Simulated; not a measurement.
A short materials screen. A high bulk conductivity rests on phonons with long mean free paths, and thin layers cut exactly those.

The reference row is Si. Boundaries 100 nm apart add a scattering rate |v|/L to each mode. Flux 2 GW/m² across the layer.

Levels of theory: bulk κ: r²SCAN, phonon Boltzmann equation with three-phonon and isotope scattering, 300 K, full solution, mean over directions; bulk κ by relaxation time, film κ, the median mean free path: r²SCAN, phonon Boltzmann equation with three-phonon and isotope scattering, 300 K, relaxation-time approximation.

Runs started from generated or typed cells of the structure named: Si; BAs; GaSb; GaP; ZnSe; InP; GaAs. Spin–orbit coupling is left out unless named.

| crystal | bulk κ (W/(m·K)) | bulk κ, relaxation time (W/(m·K)) | κ at 100 nm (W/(m·K)) | median mean free path (nm) | measured κ near 300 K (W/(m·K)) |
|---|---|---|---|---|---|
| Si (diamond type), reference | 150 | 150 | 48 | 220 | – |
| BAs (zinc blende) | 3100 | 1800 | 110 | 1900 | – |
| NaI (rock salt) | 2.2 | 2.1 | 1.4 | 26 | 1.80 |
| GaSb (zinc blende) | 41 | 40 | 12 | 380 | – |
| GaP (zinc blende) | 130 | 130 | 24 | 1100 | – |
| CaO (rock salt) | 29 | 27 | 17 | 29 | – |
| ZnSe (zinc blende) | 22 | 21 | 10 | 110 | 19 |
| InP (zinc blende) | 98 | 95 | 19 | 660 | – |
| GaAs (zinc blende) | 48 | 45 | 18 | 150 | – |

The figures follow from the printed values by these rules: share kept = film value/bulk value, both by relaxation time; drop = flux × thickness/κ; relative value = κ_film/κ_film,ref.

Task: Compute share kept, temperature drop and relative film κ for InP, showing the steps.

Result: 
share kept: 100 × 19/95 = 20 %; temperature drop: 2 GW/m² × 100 nm/19 = 11 K; relative film κ: 19/48 = 0.40.

Task: Which order results for relative film κ (highest first)?

Result: The same steps for every row:

```csv
crystal,share kept (%),temperature drop (K),film κ (relative)
"Si (diamond type), reference",32,4.2,1.00
BAs (zinc blende),6,1.8,2.3
NaI (rock salt),67,140,0.029
GaSb (zinc blende),30,17,0.25
GaP (zinc blende),18,8.3,0.50
CaO (rock salt),63,12,0.35
ZnSe (zinc blende),48,20,0.21
InP (zinc blende),20,11,0.40
GaAs (zinc blende),40,11,0.38
```

By relative film κ (highest first): BAs (2.3 ± 0.41), Si (1.00 ± 0.18), GaP (0.50 ± 0.090) ≈ InP (0.40 ± 0.072) ≈ GaAs (0.38 ± 0.068) ≈ CaO (0.35 ± 0.064), GaSb (0.25 ± 0.045) ≈ ZnSe (0.21 ± 0.038), NaI (0.029 ± 0.0052). The ± follows from allowances picked for this note (film κ 15 %, 10 % for the model), carried to first order and added in quadrature, each row's own inputs moving alone; ≈ joins neighbours closer than their two ± added in quadrature. 1 of the 8 others clearly beat the reference on this figure.

Task: How does share kept vary with the median mean free path across these crystals?

Result: Share kept falls with the median mean free path in these rows (rank correlation −1.00 over 9 rows). The usual reason: the longer the paths that carry the heat, the more a boundary removes.

Bulk κ, computed minus measured: NaI +22 %, ZnSe +16 %.

Four-phonon, defect and interface scattering are left out. In BAs four-phonon scattering is strong even at room temperature, so its bulk κ here is far too high and its median mean free path too long. The supercells and meshes follow a common rule, not a convergence test for each crystal. Rows were sampled with a lean to familiar crystals, related or not, whatever their agreement with measurement; tables with many equal figures were not kept. As a rule kept out of such tables: 4f compounds, open-shell compounds run without a Hubbard term, cells found unstable in the tests at hand, cells close to a higher symmetry, and runs set to a pressure or over 12 % in volume from the crystal's fullest run. A dash marks a value that is not given here.

A measured value of the kinds listed is shown where the reference table holds a checked lead value of that kind for the structure, not marked there as doubtful, approximate or recalled, whatever its agreement with ours; values from the Materials Project, the COD, web pages and sources after 2024 are not used, and direct gaps only where our runs find the gap direct. Measured values: NaI κ (lattice; room temperature; 300 K), ZnSe κ (lattice; room temperature; 300 K), as given in Toher et al. 2017, arXiv:1611.05714. Differences from them hold thermal and zero-point effects unless the basis says static lattice.
